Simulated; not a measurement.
# NHS₂ (singlet): one geometry, many settings at distance N1–S2 = 2.275 Å

Aim: run NHS₂ (singlet) at one geometry under a spread of methods and options, and see what each costs and gives.

Computed with an electronic-structure code, Gaussian basis. Level: the settings change from run to run.

33 further runs of the same task are left out: 10 for a known fault of the program, 1 for a mislabelled method, 19 that didn't finish, 3 set aside as unsound or not needed.

**1. The system**

The geometry derives from a PBE0/def2-TZVP stationary point (not a proven minimum). One bond is set to the value named and the two fragments are kept rigid.

4 atoms, charge 0, spin multiplicity 1.

Atoms are counted from 1 here; the program's logs count them from 0.

Bond lengths: N1–S3 1.617 Å, N1–H4 1.020 Å. Angles: S3–N1–H4 113.9°.

**2. MRCISD+Q(relaxed)(8,6)/STO-3G**

in.yaml reads:

```yaml
crystal:
  periodic: [false, false, false]
  atoms:
    - {symbol: N, position_ang: [0.000000, -0.625681, 0.243629]}
    - {symbol: S, position_ang: [0.000000, 0.295697, -1.836440]}
    - {symbol: S, position_ang: [0.000000, 0.029331, 1.722360]}
    - {symbol: H, position_ang: [0.000000, -1.645207, 0.243629]}
basis:
  gaussian: {orbitals: STO-3G}
correlation: {method: fic_mrcisd_q_relaxed, electrons: all, active_space: {window: {electrons: 8, orbitals: 6}}}
scf: {lower_state_search: light}
```

Started as:

```bash
dft run in.yaml --threads 1 --pin off --events-out ev --progress --plain --max-ram 2393MiB
```

Output:

```text
Functional definition: HF
  name "HF"
  cite "Fock, Z. Phys. 61, 126 (1930) doi:10.1007/BF01340294"
  parent pbe
  exchange = exact_x
  correlation = 0
271 factors; integrals over basis functions are off by at most 2.1e-5 eV
mean field evaluation 1: about -22861.4152 eV, gradient 3.6e1 eV
mean field evaluation 2: about -22861.4677 eV, gradient 3.6e1 eV
mean field evaluation 4: about -22867.7709 eV, gradient 1.7e1 eV
mean field evaluation 8: about -22870.1035 eV, gradient 5.3e-1 eV
mean field evaluation 16: about -22858.8304 eV, gradient 3.0e1 eV
mean field evaluation 32: about -22870.1121 eV, gradient 8.4e-2 eV
mean field -22870.09757024 eV, -840.4605837974 hartree, gradient 2.5e-6 eV, S^2 0.000000; 3 other end points of the search recorded, 0 dependent functions left out; unrestricted orbitals would lower it
reference -22870.09757024 eV, -840.4605837974 hartree; 20, 20 occupied and 4, 4 virtual orbitals, 271 factors
state -22873.51688160 eV, -840.5862411724 hartree
contracted CI cycle   1: correlation 0.00000000 eV, 0.0000000000 hartree, residual 9.80e0 eV
contracted CI cycle   2: correlation -1.76761030 eV, -0.0649584804 hartree, residual 2.24e0 eV
contracted CI cycle   3: correlation -1.90363882 eV, -0.0699574365 hartree, residual 9.54e-1 eV
contracted CI cycle   4: correlation -1.92161639 eV, -0.0706181000 hartree, residual 5.51e-1 eV
contracted CI cycle   5: correlation -1.92833522 eV, -0.0708650121 hartree, residual 3.17e-1 eV
contracted CI cycle   6: correlation -1.93115887 eV, -0.0709687796 hartree, residual 1.60e-1 eV
contracted CI cycle   7: correlation -1.93185127 eV, -0.0709942246 hartree, residual 1.16e-1 eV
contracted CI cycle   8: correlation -1.93219301 eV, -0.0710067834 hartree, residual 8.31e-2 eV
contracted CI cycle   9: correlation -1.93244065 eV, -0.0710158839 hartree, residual 5.89e-2 eV
contracted CI cycle  10: correlation -1.93254745 eV, -0.0710198088 hartree, residual 4.23e-2 eV
contracted CI cycle  11: correlation -1.93259318 eV, -0.0710214892 hartree, residual 2.31e-2 eV
contracted CI cycle  12: correlation -1.93260687 eV, -0.0710219923 hartree, residual 1.23e-2 eV
contracted CI cycle  13: correlation -1.93261209 eV, -0.0710221844 hartree, residual 8.44e-3 eV
contracted CI cycle  14: correlation -1.93261456 eV, -0.0710222753 hartree, residual 6.25e-3 eV
contracted CI cycle  15: correlation -1.93261561 eV, -0.0710223136 hartree, residual 4.31e-3 eV
contracted CI cycle  16: correlation -1.93261596 eV, -0.0710223266 hartree, residual 2.35e-3 eV
state -22873.51688160 eV, -840.5862411724 hartree; corrected -22875.54312311 eV, -840.6607041743 hartree
state -22873.05649737 eV, -840.5693223640 hartree
contracted CI cycle   1: correlation -0.00000000 eV, -0.0000000000 hartree, residual 8.29e0 eV
contracted CI cycle   2: correlation -1.36920854 eV, -0.0503174856 hartree, residual 2.17e0 eV
contracted CI cycle   3: correlation -1.49120209 eV, -0.0548006659 hartree, residual 1.21e0 eV
contracted CI cycle   4: correlation -1.54143550 eV, -0.0566467097 hartree, residual 1.18e0 eV
contracted CI cycle   5: correlation -1.62560790 eV, -0.0597399885 hartree, residual 1.33e0 eV
contracted CI cycle   6: correlation -1.69317267 eV, -0.0622229479 hartree, residual 1.17e0 eV
contracted CI cycle   7: correlation -1.74563789 eV, -0.0641510092 hartree, residual 1.00e0 eV
contracted CI cycle   8: correlation -1.78764975 eV, -0.0656949166 hartree, residual 8.71e-1 eV
contracted CI cycle   9: correlation -1.81546654 eV, -0.0667171647 hartree, residual 6.98e-1 eV
contracted CI cycle  10: correlation -1.82804499 eV, -0.0671794143 hartree, residual 4.13e-1 eV
contracted CI cycle  11: correlation -1.83173271 eV, -0.0673149357 hartree, residual 2.46e-1 eV
contracted CI cycle  12: correlation -1.83331908 eV, -0.0673732336 hartree, residual 1.50e-1 eV
contracted CI cycle  13: correlation -1.83411707 eV, -0.0674025592 hartree, residual 1.06e-1 eV
contracted CI cycle  14: correlation -1.83447303 eV, -0.0674156406 hartree, residual 6.62e-2 eV
contracted CI cycle  15: correlation -1.83460157 eV, -0.0674203642 hartree, residual 3.73e-2 eV
contracted CI cycle  16: correlation -1.83463503 eV, -0.0674215937 hartree, residual 1.87e-2 eV
contracted CI cycle  17: correlation -1.83464350 eV, -0.0674219051 hartree, residual 1.11e-2 eV
contracted CI cycle  18: correlation -1.83464681 eV, -0.0674220269 hartree, residual 7.35e-3 eV
contracted CI cycle  19: correlation -1.83464821 eV, -0.0674220782 hartree, residual 5.25e-3 eV
contracted CI cycle  20: correlation -1.83464896 eV, -0.0674221055 hartree, residual 3.22e-3 eV
contracted CI cycle  21: correlation -1.83464928 eV, -0.0674221174 hartree, residual 2.10e-3 eV
contracted CI cycle  22: correlation -1.83464941 eV, -0.0674221222 hartree, residual 1.35e-3 eV
contracted CI cycle  23: correlation -1.83464946 eV, -0.0674221240 hartree, residual 8.45e-4 eV
contracted CI cycle  24: correlation -1.83464948 eV, -0.0674221247 hartree, residual 5.03e-4 eV
contracted CI cycle  25: correlation -1.83464948 eV, -0.0674221249 hartree, residual 3.19e-4 eV
contracted CI cycle  26: correlation -1.83464948 eV, -0.0674221250 hartree, residual 2.15e-4 eV
contracted CI cycle  27: correlation -1.83464949 eV, -0.0674221250 hartree, residual 1.39e-4 eV
state -22873.05649737 eV, -840.5693223640 hartree; corrected -22876.06897348 eV, -840.6800288190 hartree
state -22873.05649737 eV, -840.5693223640 hartree; corrected -22876.06897348 eV, -840.6800288190 hartree
WARN: the results are in doubt because another end's mean lies 0.460 eV lower, and its corrected mean 0.526 eV higher
Total energy: -22876.06897348 eV, -840.6800288190 hartree
In doubt: another end's mean lies 0.460 eV lower, and its corrected mean 0.526 eV higher
```

Run time: 3.2 s. Hardware: 1 thread of Arm Neoverse V2, shared host.

From the report: 113 determinants; active occupations 2.00, 1.99, 1.96, 1.82, 0.19, 0.04. Mind the lines of doubt at the end of the log.

**3. BCCD on RHF/6-31G**

in.yaml, as its differences from that of step 2:

```diff
@@ -8,4 +8,5 @@
 basis:
-  gaussian: {orbitals: STO-3G}
-correlation: {method: fic_mrcisd_q_relaxed, electrons: all, active_space: {window: {electrons: 8, orbitals: 6}}}
-scf: {lower_state_search: light}
+  gaussian: {orbitals: 6-31G}
+magnetization: {spin_polarized: false}
+correlation: {method: bccd, electrons: all}
+accuracy: high
```

The command is unchanged.

Output, cut to the lines that bear on the results:

```text
Functional definition: HF
  name "HF"
  cite "Fock, Z. Phys. 61, 126 (1930) doi:10.1007/BF01340294"
  parent pbe
[...]
831 factors; integrals over basis functions are off by at most 4.3e-9 eV
[...]
mean field -23124.92647536 eV, -849.8253733315 hartree, gradient 4.5e-8 eV, S^2 0.000000; 2 other end points of the search recorded, 0 dependent functions left out; unrestricted orbitals would lower it
determinant -23124.92647536 eV, -849.8253733315 hartree, with singles and doubles -23132.07754673 eV, -850.0881703570 hartree
determinant -23121.62587922 eV, -849.7040786604 hartree, with singles and doubles -23127.93476247 eV, -849.9359258437 hartree
reference -23124.92647536 eV, -849.8253733315 hartree; 20, 20 occupied and 17, 17 virtual orbitals, 831 factors
second order -6.59697724 eV of doubles, -0.00000000 eV of singles
cycle   1  -7.12837860 eV  change    2.3e-2 eV  update   4.8e-2
[...]
cycle  32  -7.08725099 eV  change   -1.9e-9 eV  update  7.9e-10
WARN: the results are in doubt because among natural orbitals full CI differs from the method by -0.219 eV
Total energy: -23132.01372635 eV, -850.0858250015 hartree
In doubt: among natural orbitals full CI differs from the method by -0.219 eV
```

Wall time 3.9 s (1 thread of Arm Neoverse V2, shared host).

From the report: correlation -7.0873 eV; largest double amplitude 0.15. The program marks this result as in doubt; its last lines say why.

**4. BCCD on UHF/6-31G**

in.yaml, as its differences from that of step 3:

```diff
@@ -9,4 +9,4 @@
   gaussian: {orbitals: 6-31G}
-magnetization: {spin_polarized: false}
-correlation: {method: bccd, electrons: all}
-accuracy: high
+magnetization: {spin_polarized: true, initial_magnetization: 0}
+correlation: {method: bccd, electrons: outside_noble_gas}
+output: {forces: true}
```

The command is unchanged.

Output, cut to the lines that bear on the results:

```text
Functional definition: HF
  name "HF"
  cite "Fock, Z. Phys. 61, 126 (1930) doi:10.1007/BF01340294"
  parent pbe
[...]
445 factors; integrals over basis functions are off by at most 2.9e-4 eV
[...]
mean field -23126.18561846 eV, -849.8716459866 hartree, gradient 2.2e-6 eV, S^2 1.657837; 52 other end points of the search recorded, 0 dependent functions left out
determinant -23126.18561846 eV, -849.8716459866 hartree, with singles and doubles -23131.93511725 eV, -850.0829361701 hartree
determinant -23126.07185613 eV, -849.8674652984 hartree, with singles and doubles -23131.72791015 eV, -850.0753214497 hartree
determinant -23125.66169504 eV, -849.8523921561 hartree, with singles and doubles -23131.75590486 eV, -850.0763502363 hartree
determinant -23125.61380412 eV, -849.8506321974 hartree, with singles and doubles -23131.77133372 eV, -850.0769172366 hartree
[...]
reference -23126.18561846 eV, -849.8716459866 hartree; 9, 9 occupied and 17, 17 virtual orbitals, 445 factors
second order -4.96052074 eV of doubles, -0.00000000 eV of singles
cycle   1  -5.77684204 eV  change    5.7e-2 eV  update   6.3e-2
[...]
cycle  12  -5.70043861 eV  change   -7.0e-7 eV  update   5.7e-8
WARN: the results are in doubt because among natural orbitals the method converges to other amplitudes
[...]
Total energy: -23131.88605707 eV, -850.0811332418 hartree
Atom 0 at     0.000000    -0.625681     0.243629 Å, force    -0.000000    -3.868355     0.657513 eV/Å
Atom 1 at     0.000000     0.295697    -1.836440 Å, force    -0.000000     0.781377    -1.763579 eV/Å
Atom 2 at     0.000000     0.029331     1.722360 Å, force     0.000000     2.844292     3.184885 eV/Å
Atom 3 at     0.000000    -1.645207     0.243629 Å, force     0.000000     0.242686    -2.078819 eV/Å
Dipole moment:     0.000000    -0.226722    -0.807741 e Å
In doubt: among natural orbitals the method converges to other amplitudes
```

Run time: 33 s. Hardware: 1 thread of Arm Neoverse V2, shared host.

From the report: ⟨S²⟩ of the determinant 1.658 (pure singlet: 0.00); correlation -5.7004 eV; largest double amplitude 0.13. The determinant is far from a pure spin state, so its energy mixes those of several spin states (harmless only where they are near-degenerate, as at dissociation). Mind the lines of doubt at the end of the log.

**5. BCCD(T) on UHF/def2-SVP**

in.yaml, as its differences from that of step 4:

```diff
@@ -8,5 +8,6 @@
 basis:
-  gaussian: {orbitals: 6-31G}
+  gaussian: {orbitals: def2-SVP}
 magnetization: {spin_polarized: true, initial_magnetization: 0}
-correlation: {method: bccd, electrons: outside_noble_gas}
+correlation: {method: bccd_t, electrons: outside_noble_gas}
+scf: {omitted_lower_state_checks: [cluster_reference]}
 output: {forces: true}
```

Launched as before.

Output, cut to the lines that bear on the results:

```text
Functional definition: HF
  name "HF"
  cite "Fock, Z. Phys. 61, 126 (1930) doi:10.1007/BF01340294"
  parent pbe
[...]
513 factors; integrals over basis functions are off by at most 1.1e-3 eV
[...]
mean field -23120.83013286 eV, -849.6748355210 hartree, gradient 3.7e-6 eV, S^2 1.704006; 20 other end points of the search recorded, 0 dependent functions left out
11 core orbitals not correlated: weight in the atoms' cores, before any rotation towards them, 1.000 or more for the frozen orbitals, at most 0.000 for the correlated occupied ones
reference -23120.83013286 eV, -849.6748355210 hartree; 9, 9 occupied and 35, 35 virtual orbitals, 513 factors
second order -10.10533983 eV of doubles, -0.00000000 eV of singles
cycle   1  -10.69361260 eV  change   -5.9e-1 eV  update   1.1e-1
[...]
cycle  32  -11.27480628 eV  change    1.2e-8 eV  update   5.3e-8
perturbative correction -0.56940042 eV, -0.0209250796 hartree
WARN: the results are in doubt because among natural orbitals full CI differs from the method by -0.255 eV
[...]
the multipliers restart with 30 DIIS vectors
Total energy: -23132.67433957 eV, -850.1101020892 hartree
Atom 0 at     0.000000    -0.625681     0.243629 Å, force    -0.000000     1.092020    -0.852997 eV/Å
Atom 1 at     0.000000     0.295697    -1.836440 Å, force     0.000000    -1.198411     2.646967 eV/Å
Atom 2 at     0.000000     0.029331     1.722360 Å, force    -0.000000     0.190090    -0.892177 eV/Å
Atom 3 at     0.000000    -1.645207     0.243629 Å, force     0.000000    -0.083700    -0.901792 eV/Å
Dipole moment:     0.000000    -0.286677     0.058542 e Å
In doubt: among natural orbitals full CI differs from the method by -0.255 eV
Checks for a lower state left out: cluster_reference
```

Run time: 98 s. Hardware: 1 thread of Arm Neoverse V2, shared host; peak memory 0.35 GiB.

From the report: ⟨S²⟩ of the determinant 1.704 (pure singlet: 0.00); correlation -11.8442 eV; largest double amplitude 0.09. The determinant is far from a pure spin state, so its energy mixes those of several spin states (harmless only where they are near-degenerate, as at dissociation). The program marks this result as in doubt; its last lines say why.

**6. BCCD(T) on UHF/cc-pVDZ**

in.yaml, as its differences from that of step 5:

```diff
@@ -8,6 +8,4 @@
 basis:
-  gaussian: {orbitals: def2-SVP}
+  gaussian: {orbitals: cc-pVDZ}
 magnetization: {spin_polarized: true, initial_magnetization: 0}
-correlation: {method: bccd_t, electrons: outside_noble_gas}
-scf: {omitted_lower_state_checks: [cluster_reference]}
-output: {forces: true}
+correlation: {method: bccd_t, electrons: outside_noble_gas, diis_vectors: 2}
```

Launched as before.

Output, cut to the lines that bear on the results:

```text
Functional definition: HF
  name "HF"
  cite "Fock, Z. Phys. 61, 126 (1930) doi:10.1007/BF01340294"
  parent pbe
[...]
567 factors; integrals over basis functions are off by at most 1.5e-3 eV
[...]
mean field -23129.18210856 eV, -849.9817649667 hartree, gradient 2.3e-6 eV, S^2 1.752994; 55 other end points of the search recorded, 0 dependent functions left out
determinant -23129.18210856 eV, -849.9817649667 hartree, with singles and doubles -23140.59310235 eV, -850.4011112538 hartree
determinant -23129.08058966 eV, -849.9780342163 hartree, with singles and doubles -23140.40456493 eV, -850.3941826317 hartree
determinant -23128.88034165 eV, -849.9706752376 hartree, with singles and doubles -23140.31501986 eV, -850.3908919110 hartree
determinant -23128.77516207 eV, -849.9668099592 hartree, with singles and doubles -23140.32244647 eV, -850.3911648337 hartree
[...]
determinant -23127.98597315 eV, -849.9378078012 hartree, with singles and doubles -23140.57077693 eV, -850.4002908100 hartree
determinant -23127.92667722 eV, -849.9356287159 hartree, with singles and doubles -23140.53599745 eV, -850.3990126877 hartree
11 core orbitals not correlated: weight in the atoms' cores, before any rotation towards them, 1.000 or more for the frozen orbitals, at most 0.000 for the correlated occupied ones
reference -23127.92667722 eV, -849.9356287159 hartree; 9, 9 occupied and 35, 35 virtual orbitals, 567 factors
second order -11.55994541 eV of doubles, -0.00000000 eV of singles
cycle   1  -12.52233852 eV  change    8.7e-2 eV  update   5.0e-2
[...]
cycle  28  -12.50821121 eV  change    8.8e-6 eV  update   7.6e-6
perturbative correction -0.76787671 eV, -0.0282189488 hartree
WARN: the results are in doubt because among natural orbitals full CI differs from the method by -0.086 eV
Total energy: -23141.20276513 eV, -850.4235159481 hartree
In doubt: among natural orbitals full CI differs from the method by -0.086 eV
```

Wall time 1.8 min (1 thread of Arm Neoverse V2, shared host).

From the report: ⟨S²⟩ of the determinant 0.000 (pure singlet: 0.00); correlation -13.2761 eV; largest double amplitude 0.14. Mind the lines of doubt at the end of the log.

**7. All runs side by side**

 † marks a result that the program doubts.

```csv
level,correlated,functions,energy (eV),time
"MRCISD+Q(relaxed)(8,6)/STO-3G †",all,24,-22876.0690,3.2 s
BCCD on RHF/6-31G †,all,37,-23132.0137,3.9 s
BCCD on UHF/6-31G †,outside noble gas,37,-23131.8861,33 s
BCCD(T) on UHF/def2-SVP †,outside noble gas,55,-23132.6743,98 s
BCCD(T) on UHF/cc-pVDZ †,outside noble gas,55,-23141.2028,1.8 min
```

**8. Summary of results**

```
quantity                                   value
    runs                                       5
quickest  MRCISD+Q(relaxed)(8,6)/STO-3G †, 3.2 s
 slowest       BCCD(T) on UHF/cc-pVDZ †, 1.8 min
```

Total energies in different bases, with other cores or another treatment of relativity can't be set against each other. BCCD(T) on UHF/cc-pVDZ † took 34 times as long as MRCISD+Q(relaxed)(8,6)/STO-3G †; the jobs differ in more than the method.
